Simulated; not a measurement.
# bcc Ba: properties by level of theory

Reference values: lattice constant a 4.995 Å (measured, low-temperature or extrapolated to 0 K; zero-point anharmonic expansion removed, sources range from 4.995 to 5.004; as tabulated in Csonka et al. (2009), arXiv:0903.4037); bulk modulus 9.3 GPa (measured, corrected for temperature and zero-point phonon effects, sources range from 9.3 to 10.6; as tabulated in Levämäki et al. (2014), arXiv:1402.3671).

```
level (code)            equilibrium lattice constant a (Å)  bulk modulus B0 (GPa)  band gap (eV)
----------------------  ----------------------------------  ---------------------  -------------
PBEsol-D3(BJ)                               4.733                    9.7           0.00
rVV10                                       4.921                   10.1           0.00
r²SCAN+SOC                                  5.070                    8.4           0.00
r²SCAN+rVV10                                5.010                    8.6           0.00
```

Differences from the reference values (errors of the level alone only where the reference is corrected to a static lattice):

| level | lattice constant a (%) | bulk modulus (%) |
|---|---|---|
| PBEsol-D3(BJ) | -5.25 | +4.3 |
| rVV10 | -1.48 | +8.6 |
| r²SCAN+SOC | +1.50 | -9.7 |
| r²SCAN+rVV10 | +0.30 | -7.5 |

Nearest: lattice constant a, r²SCAN+rVV10; bulk modulus, not told apart by this reference.

Computed values are for a static lattice. Spin–orbit coupling is included only where a level's name says +SOC; with heavier elements it mostly lowers gaps and can invert bands. A gap of zero means that the bands touch or overlap; how far they overlap is not shown.  Band gaps are at the level's own relaxed cell, but r²SCAN+SOC's is at the measured cell. Lattice constants and bulk moduli come from each level's own equation of state. Cutoffs differ between the levels. The program's density-functional and Hartree–Fock values are scalar-relativistic unless marked +SOC, with PAW data made under PBE.

The program's density-functional and Hartree–Fock values are scalar-relativistic unless marked +SOC, with PAW data made under PBE.

Differences are worked out from the printed values.

The program is an electronic-structure code.
